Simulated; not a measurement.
**PH2+ (singlet): one geometry, many settings at angle H2–P1–H3 = 91.7°**

What do other methods and options give for PH2+ (singlet) at this geometry, and how long do they take?

Program: an electronic-structure code, Gaussian basis. Level of theory: the settings change from run to run. These are calculated values, not measurements.

9 further runs of the same task are left out: 7 that didn't finish, 2 set aside as unsound or not needed.

### 1 The system

The geometry derives from a PBE0/def2-TZVP stationary point (not a proven minimum). One angle is set to the value named; bond lengths are kept.

3 atoms, charge 1, spin multiplicity 1.

Atoms are counted from 1 here; the program's logs count them from 0.

Bond lengths: P1–H2 1.429 Å, P1–H3 1.429 Å. Angles: H2–P1–H3 91.7°.

### 2 HF/def2-mTZVP

The input, in.yaml:

```yaml
crystal:
  periodic: [false, false, false]
  atoms:
    - {symbol: P, position_ang: [0.000000, -0.060825, 0.000000]}
    - {symbol: H, position_ang: [0.000000, 0.934570, -1.025557]}
    - {symbol: H, position_ang: [0.000000, 0.934568, 1.025558]}
basis:
  gaussian: {orbitals: def2-mTZVP, point_charges: [{charge: 0.50, position_ang: [3.757, 0.257, -0.865]}]}
total_charge: 1
magnetization: {spin_polarized: true, initial_magnetization: 0}
hamiltonian: {xc: hf}
scf: {lower_state_search: off}
output: {orbitals: {seedname: orbitals}}
```

Started as:

```sh
dft run in.yaml --threads 1 --pin off --events-out ev --progress --plain --max-ram 2393MiB
```

Standard output:

```text
Functional definition: HF
  name "HF"
  cite "Fock, Z. Phys. 61, 126 (1930) doi:10.1007/BF01340294"
  parent pbe
  exchange = exact_x
  correlation = 0
these checks for a lower state are left out or cut short: stability, starts, cluster_reference, orbital_swaps, neighbouring_geometries, increment
247 factors; integrals over basis functions are off by at most 7.4e-4 eV
mean field evaluation 1: about -9291.2364 eV, gradient 5.2e0 eV
mean field evaluation 2: about -9291.2368 eV, gradient 5.2e0 eV
mean field evaluation 4: about -9291.4757 eV, gradient 2.4e-1 eV
mean field evaluation 8: about -9291.4765 eV, gradient 7.2e-7 eV
mean field -9291.47654906 eV, -341.4554651891 hartree, gradient 4.7e-6 eV, S^2 0.000000; 0 other end points of the search recorded, 0 dependent functions left out
reference -9291.47654906 eV, -341.4554651891 hartree; 8, 8 occupied and 20, 20 virtual orbitals, 247 factors
Total energy: -9291.47654906 eV, -341.4554651891 hartree
Checks for a lower state left out: stability, starts, cluster_reference, orbital_swaps, neighbouring_geometries, increment
```

It took 0.25 s on 1 thread of Intel Xeon at 2.50GHz, shared host.

From the report: ⟨S²⟩ of the determinant 0.000 (pure singlet: 0.00).

### 3 HF/def2-TZVP

The input, in.yaml:

```yaml
crystal:
  periodic: [false, false, false]
  atoms:
    - {symbol: P, position_ang: [0.000000, -0.060825, 0.000000]}
    - {symbol: H, position_ang: [0.000000, 0.934570, -1.025557]}
    - {symbol: H, position_ang: [0.000000, 0.934568, 1.025558]}
basis:
  gaussian: {orbitals: def2-TZVP, point_charges: [{charge: -1.00, position_ang: [2.669, 0.343, 0.055]}]}
total_charge: 1
magnetization: {spin_polarized: false}
hamiltonian: {xc: hf}
output: {orbitals: {seedname: orbitals}}
```

Same command.

Standard output:

```text
Functional definition: HF
  name "HF"
  cite "Fock, Z. Phys. 61, 126 (1930) doi:10.1007/BF01340294"
  parent pbe
  exchange = exact_x
  correlation = 0
428 factors; their error is unknown
mean field evaluation 1: about -9299.3561 eV, gradient 9.1e0 eV
mean field evaluation 2: about -9299.6531 eV, gradient 2.4e0 eV
mean field evaluation 4: about -9299.6869 eV, gradient 1.7e-1 eV
mean field evaluation 8: about -9299.7293 eV, gradient 1.9e-4 eV
mean field -9299.72928980 eV, -341.7587478173 hartree, gradient 1.3e-5 eV, S^2 0.000000; 0 other end points of the search recorded, 0 dependent functions left out
reference -9299.72928980 eV, -341.7587478173 hartree; 8, 8 occupied and 41, 41 virtual orbitals, 428 factors
Total energy: -9299.72928980 eV, -341.7587478173 hartree
```

Run time: 0.34 s. Hardware: 1 thread of Intel Xeon at 2.50GHz, shared host.

### 4 CCSD(T)/def2-SVP

The input, in.yaml:

```yaml
crystal:
  periodic: [false, false, false]
  atoms:
    - {symbol: P, position_ang: [0.000000, -0.060825, 0.000000]}
    - {symbol: H, position_ang: [0.000000, 0.934570, -1.025557]}
    - {symbol: H, position_ang: [0.000000, 0.934568, 1.025558]}
basis:
  gaussian: {orbitals: def2-SVP}
total_charge: 1
magnetization: {spin_polarized: false}
hamiltonian: {xc: {name: B3LYP}}
correlation: {method: ccsd_t, electrons: all}
scf: {lower_state_search: off}
```

The command is unchanged.

Standard output (excerpt; [...] marks lines left out):

```text
Functional definition: B3LYP
  name "B3LYP"
  cite "Stephens, Devlin, Chabalowski & Frisch, J. Phys. Chem. 98, 11623 (1994) doi:10.1021/j100096a001"
  cite "Becke, Phys. Rev. A 38, 3098 (1988) doi:10.1103/PhysRevA.38.3098"
  cite "Lee, Yang & Parr, Phys. Rev. B 37, 785 (1988) doi:10.1103/PhysRevB.37.785"
  cite "Vosko, Wilk & Nusair, Can. J. Phys. 58, 1200 (1980) doi:10.1139/p80-159"
[...]
264 factors; integrals over basis functions are off by at most 8.5e-4 eV
[...]
mean field -9307.74065873 eV, -342.0531601951 hartree, gradient 8.8e-7 eV, S^2 0.000000; 0 other end points of the search recorded, 0 dependent functions left out
reference -9290.34845669 eV, -341.4140085590 hartree; 8, 8 occupied and 20, 20 virtual orbitals, 264 factors
second order -3.00807177 eV of doubles, -0.13559319 eV of singles
cycle   1  -3.60569057 eV  change   -4.6e-1 eV  update   5.4e-2
[...]
cycle   9  -3.82262755 eV  change   -1.7e-6 eV  update   5.6e-6
perturbative correction -0.08060777 eV, -0.0029622807 hartree
Total energy: -9294.25169201 eV, -341.5574498112 hartree
Checks for a lower state left out: stability, starts, cluster_reference, orbital_swaps, neighbouring_geometries, increment
```

Run time: 0.77 s. Hardware: 1 thread of Intel Xeon at 2.50GHz, shared host.

From the report: correlation -3.9032 eV; T1 0.006; largest double amplitude 0.10. The orbitals are Kohn-Sham ones, so correlation energy and T1 don't compare with those on Hartree-Fock orbitals.

### 5 HF/def2-SVP

in.yaml: that of step 4 with these lines changed.

```diff
@@ -10,4 +10,4 @@
 magnetization: {spin_polarized: false}
-hamiltonian: {xc: {name: B3LYP}}
-correlation: {method: ccsd_t, electrons: all}
+hamiltonian: {xc: hf}
 scf: {lower_state_search: off}
+output: {forces: true, orbitals: {seedname: orbitals}}
```

Launched as before.

Standard output (excerpt; [...] marks lines left out):

```text
Functional definition: HF
  name "HF"
  cite "Fock, Z. Phys. 61, 126 (1930) doi:10.1007/BF01340294"
  parent pbe
[...]
264 factors; integrals over basis functions are off by at most 8.5e-4 eV
[...]
mean field -9290.51443629 eV, -341.4201081969 hartree, gradient 1.8e-6 eV, S^2 0.000000; 0 other end points of the search recorded, 0 dependent functions left out
[...]
reference -9290.51443629 eV, -341.4201081969 hartree; 8, 8 occupied and 20, 20 virtual orbitals, 264 factors
Total energy: -9290.51443629 eV, -341.4201081969 hartree
Atom 0 at     0.000000    -0.060825     0.000000 Å, force    -0.000000     0.728114     0.000001 eV/Å
Atom 1 at     0.000000     0.934570    -1.025557 Å, force     0.000000    -0.364057     0.120761 eV/Å
Atom 2 at     0.000000     0.934568     1.025558 Å, force     0.000000    -0.364057    -0.120761 eV/Å
Dipole moment:    -0.000000     0.233049     0.000000 e Å
Checks for a lower state left out: stability, starts, cluster_reference, orbital_swaps, neighbouring_geometries, increment
```

It took 0.31 s on 1 thread of Intel Xeon at 2.50GHz, shared host.

### 6 NEVPT2(4,2)/def2-mTZVP

The input, in.yaml:

```yaml
crystal:
  periodic: [false, false, false]
  atoms:
    - {symbol: P, position_ang: [0.000000, -0.060825, 0.000000]}
    - {symbol: H, position_ang: [0.000000, 0.934570, -1.025557]}
    - {symbol: H, position_ang: [0.000000, 0.934568, 1.025558]}
basis:
  gaussian: {orbitals: def2-mTZVP}
total_charge: 1
correlation: {method: sc_nevpt2, electrons: outside_noble_gas, active_space: {window: {electrons: 4, orbitals: 2}}}
```

Same command.

Standard output:

```text
Functional definition: HF
  name "HF"
  cite "Fock, Z. Phys. 61, 126 (1930) doi:10.1007/BF01340294"
  parent pbe
  exchange = exact_x
  correlation = 0
247 factors; integrals over basis functions are off by at most 7.3e-4 eV
mean field evaluation 1: about -9293.1494 eV, gradient 7.3e0 eV
mean field evaluation 2: about -9293.1497 eV, gradient 7.3e0 eV
mean field evaluation 4: about -9293.3878 eV, gradient 3.3e-1 eV
mean field evaluation 8: about -9293.3886 eV, gradient 5.0e-7 eV
mean field -9293.38863304 eV, -341.5257329793 hartree, gradient 6.6e-6 eV, S^2 0.000000; 0 other end points of the search recorded, 0 dependent functions left out; unrestricted orbitals would lower it
reference -9293.38863304 eV, -341.5257329793 hartree; 8, 8 occupied and 20, 20 virtual orbitals, 247 factors
state -9293.38863304 eV, -341.5257329793 hartree
state -9293.38863304 eV, -341.5257329793 hartree; corrected -9295.43524911 eV, -341.6009447324 hartree
WARN: 2 active orbitals are nearly empty or full. The corrections depend on them more than the energy does, and are more stable in an active space without them
Total energy: -9295.43524911 eV, -341.6009447324 hartree
```

It took 0.43 s on 1 thread of Intel Xeon at 2.50GHz, shared host.

From the report: 1 determinant; active occupations 2.00, 2.00. The report marks this result as in doubt.

### 7 BCCD(T) on UHF/6-31G*

The input, in.yaml:

```yaml
crystal:
  periodic: [false, false, false]
  atoms:
    - {symbol: P, position_ang: [0.000000, -0.060825, 0.000000]}
    - {symbol: H, position_ang: [0.000000, 0.934570, -1.025557]}
    - {symbol: H, position_ang: [0.000000, 0.934568, 1.025558]}
basis:
  gaussian: {orbitals: "6-31G*"}
total_charge: 1
magnetization: {spin_polarized: true, initial_magnetization: 0}
correlation: {method: bccd_t, electrons: outside_noble_gas}
```

Launched as before.

Standard output (excerpt; [...] marks lines left out):

```text
Functional definition: HF
  name "HF"
  cite "Fock, Z. Phys. 61, 126 (1930) doi:10.1007/BF01340294"
  parent pbe
[...]
229 factors; integrals over basis functions are off by at most 7.2e-4 eV
[...]
mean field -9292.94126309 eV, -341.5092924367 hartree, gradient 4.9e-6 eV, S^2 0.379136; 4 other end points of the search recorded, 0 dependent functions left out
determinant -9292.94126309 eV, -341.5092924367 hartree, with singles and doubles -9295.75357320 eV, -341.6126429271 hartree
determinant -9291.37321545 eV, -341.4516677487 hartree, with singles and doubles -9294.16097145 eV, -341.5541158922 hartree
5 core orbitals not correlated: weight in the atoms' cores, before any rotation towards them, 1.000 or more for the frozen orbitals, at most 0.000 for the correlated occupied ones
reference -9292.94126309 eV, -341.5092924367 hartree; 3, 3 occupied and 15, 15 virtual orbitals, 229 factors
second order -1.97527168 eV of doubles, -0.00000000 eV of singles
cycle   1  -2.89782255 eV  change   -8.6e-2 eV  update   3.1e-2
[...]
cycle  12  -2.83562077 eV  change   -2.5e-6 eV  update   2.4e-6
perturbative correction -0.05835560 eV, -0.0021445289 hartree
Total energy: -9295.83523946 eV, -341.6156441068 hartree
```

Run time: 1.5 s. Hardware: 1 thread of Intel Xeon at 2.50GHz, shared host.

From the report: ⟨S²⟩ of the determinant 0.379 (pure singlet: 0.00); correlation -2.8940 eV; largest double amplitude 0.10.

### 8 CASSCF(4,6)/cc-pVDZ

The input, in.yaml:

```yaml
crystal:
  periodic: [false, false, false]
  atoms:
    - {symbol: P, position_ang: [0.000000, -0.060825, 0.000000]}
    - {symbol: H, position_ang: [0.000000, 0.934570, -1.025557]}
    - {symbol: H, position_ang: [0.000000, 0.934568, 1.025558]}
basis:
  gaussian: {orbitals: cc-pVDZ}
total_charge: 1
correlation: {active_space: {window: {electrons: 4, orbitals: 6}}}
output: {forces: true}
```

Same command.

Standard output (excerpt; [...] marks lines left out):

```text
Functional definition: HF
  name "HF"
  cite "Fock, Z. Phys. 61, 126 (1930) doi:10.1007/BF01340294"
  parent pbe
[...]
282 factors; integrals over basis functions are off by at most 8.7e-4 eV
[...]
mean field -9293.48965284 eV, -341.5294453883 hartree, gradient 7.8e-7 eV, S^2 0.000000; 0 other end points of the search recorded, 0 dependent functions left out
reference -9293.48965284 eV, -341.5294453883 hartree; 8, 8 occupied and 20, 20 virtual orbitals, 282 factors
state -9294.98226239 eV, -341.5842977776 hartree
[...]
WARN: the results are in doubt because the forces break the atoms' symmetry
Total energy: -9294.98226239 eV, -341.5842977776 hartree
Atom 0 at     0.000000    -0.060825     0.000000 Å, force    -0.000000     0.165285    -0.395109 eV/Å
Atom 1 at     0.000000     0.934570    -1.025557 Å, force     0.000000    -0.274387     0.053004 eV/Å
Atom 2 at     0.000000     0.934568     1.025558 Å, force     0.000000     0.109102     0.342105 eV/Å
Dipole moment:     0.000000     0.180421     0.007882 e Å
In doubt: the forces break the atoms' symmetry
```

Wall time 2.2 s (1 thread of Intel Xeon at 2.50GHz, shared host).

From the report: 225 determinants; active occupations 1.97, 1.91, 0.07, 0.03, 0.01, 0.01. The program marks this result as in doubt; its last lines say why.

### 9 NEVPT4(SD)(2,2)/cc-pVDZ

in.yaml: that of step 8 with these lines changed.

```diff
@@ -9,3 +9,2 @@
 total_charge: 1
-correlation: {active_space: {window: {electrons: 4, orbitals: 6}}}
-output: {forces: true}
+correlation: {method: fic_nevpt4_sd, electrons: outside_noble_gas, active_space: {window: {electrons: 2, orbitals: 2}, states: [{multiplicity: 1, weights: [0.5, 1]}]}}
```

The command is unchanged.

Standard output:

```text
Functional definition: HF
  name "HF"
  cite "Fock, Z. Phys. 61, 126 (1930) doi:10.1007/BF01340294"
  parent pbe
  exchange = exact_x
  correlation = 0
511 factors; integrals over basis functions are off by at most 1.4e-7 eV
mean field evaluation 1: about -9293.2747 eV, gradient 6.7e0 eV
mean field evaluation 2: about -9293.2752 eV, gradient 6.7e0 eV
mean field evaluation 4: about -9293.4894 eV, gradient 2.7e-1 eV
mean field evaluation 8: about -9293.4897 eV, gradient 4.4e-5 eV
mean field -9293.48966182 eV, -341.5294457185 hartree, gradient 9.8e-7 eV, S^2 0.000000; 0 other end points of the search recorded, 0 dependent functions left out; unrestricted orbitals would lower it
reference -9293.48966182 eV, -341.5294457185 hartree; 8, 8 occupied and 20, 20 virtual orbitals, 511 factors
state -9293.45859537 eV, -341.5283040473 hartree
state -9290.90875775 eV, -341.4345992432 hartree
state -9293.45859537 eV, -341.5283040473 hartree; corrected -9296.92868422 eV, -341.6558274604 hartree
state -9290.90875775 eV, -341.4345992432 hartree; corrected -9294.35742077 eV, -341.5613352716 hartree
Total energy: -9295.21450859 eV, -341.5928326679 hartree
```

Wall time 0.79 s (1 thread of Intel Xeon at 2.50GHz, shared host).

From the report: 2 determinants; active occupations (of the averaged states) 1.33, 0.67.

### 10 CCSDT(Q)/B on UHF/cc-pVDZ

in.yaml: that of step 9 with these lines changed.

```diff
@@ -9,2 +9,4 @@
 total_charge: 1
-correlation: {method: fic_nevpt4_sd, electrons: outside_noble_gas, active_space: {window: {electrons: 2, orbitals: 2}, states: [{multiplicity: 1, weights: [0.5, 1]}]}}
+magnetization: {spin_polarized: true, initial_magnetization: 0}
+correlation: {method: ccsdt_q_b, electrons: outside_noble_gas}
+output: {forces: true}
```

The command is unchanged.

Standard output (excerpt; [...] marks lines left out):

```text
Functional definition: HF
  name "HF"
  cite "Fock, Z. Phys. 61, 126 (1930) doi:10.1007/BF01340294"
  parent pbe
[...]
511 factors; integrals over basis functions are off by at most 1.4e-7 eV
[...]
mean field -9293.59789528 eV, -341.5334232245 hartree, gradient 1.6e-6 eV, S^2 0.392150; 4 other end points of the search recorded, 0 dependent functions left out
determinant -9293.59789528 eV, -341.5334232245 hartree, with singles and doubles -9296.90551975 eV, -341.6549761819 hartree
determinant -9292.06145030 eV, -341.4769599132 hartree, with singles and doubles -9295.23596652 eV, -341.5936212324 hartree
determinant -9293.48966182 eV, -341.5294457185 hartree, with singles and doubles -9296.92908329 eV, -341.6558421260 hartree
determinant -9293.59789528 eV, -341.5334232245 hartree, with singles and doubles -9296.91891255 eV, -341.6554683581 hartree
determinant -9293.48966182 eV, -341.5294457185 hartree, with singles and doubles -9296.92918515 eV, -341.6558458694 hartree
5 core orbitals not correlated: weight in the atoms' cores, before any rotation towards them, 1.000 or more for the frozen orbitals, at most 0.000 for the correlated occupied ones
reference -9293.48966182 eV, -341.5294457185 hartree; 3, 3 occupied and 20, 20 virtual orbitals, 511 factors
second order -2.63820999 eV of doubles, -0.00000000 eV of singles
cycle   1  -3.18335872 eV  change   -5.5e-1 eV  update   6.3e-2
[...]
cycle  14  -3.52277272 eV  change   -2.2e-7 eV  update   1.0e-7
perturbative correction -0.00307714 eV, -0.0001130829 hartree
[...]
Total energy: -9297.01551169 eV, -341.6590183111 hartree
Atom 0 at     0.000000    -0.060825     0.000000 Å, force    -0.000000    -0.137010    -0.000000 eV/Å
Atom 1 at     0.000000     0.934570    -1.025557 Å, force    -0.000000     0.068505    -0.168680 eV/Å
Atom 2 at     0.000000     0.934568     1.025558 Å, force    -0.000000     0.068505     0.168680 eV/Å
Dipole moment:    -0.000000     0.187117     0.000000 e Å
```

It took 25 s on 1 thread of Intel Xeon at 2.50GHz, shared host.

From the report: ⟨S²⟩ of the determinant 0.000 (pure singlet: 0.00); correlation -3.5258 eV; T1 0.013; largest double amplitude 0.11.

### 11 All runs side by side

Where basis and cores are those of an earlier FCI/cc-pVDZ run (-9297.0163 eV), and the state is the same kind, the miss against it is given. † marks a result that the program doubts.

| level | correlated | functions | energy (eV) | from FCI (meV) | time |
| --- | --- | --- | --- | --- | --- |
| HF/def2-mTZVP (beside a point charge) |  | 28 | -9291.4765 |  | 0.25 s |
| HF/def2-TZVP (beside a point charge) |  | 49 | -9299.7293 |  | 0.34 s |
| CCSD(T)/def2-SVP (on B3LYP orbitals) | all | 28 | -9294.2517 |  | 0.77 s |
| HF/def2-SVP |  | 28 | -9290.5144 |  | 0.31 s |
| NEVPT2(4,2)/def2-mTZVP † | outside noble gas | 28 | -9295.4352 |  | 0.43 s |
| BCCD(T) on UHF/6-31G* | outside noble gas | 23 | -9295.8352 |  | 1.5 s |
| CASSCF(4,6)/cc-pVDZ † |  | 28 | -9294.9823 | 2034.1 | 2.2 s |
| NEVPT4(SD)(2,2)/cc-pVDZ (mean of several states) | outside noble gas | 28 | -9295.2145 |  | 0.79 s |
| CCSDT(Q)/B on UHF/cc-pVDZ | outside noble gas | 28 | -9297.0155 | 0.8 | 25 s |

### 12 Results

```
quantity                                          value
    runs                                              9
quickest  HF/def2-mTZVP (beside a point charge), 0.25 s
 slowest                CCSDT(Q)/B on UHF/cc-pVDZ, 25 s
```

What this shows: Total energies in different bases, with other cores or another treatment of relativity can't be set against each other. CCSDT(Q)/B on UHF/cc-pVDZ took 98 times as long as HF/def2-mTZVP (beside a point charge); the jobs differ in more than the method. Hartree-Fock, CASSCF and CASCI lack dynamic correlation by design.
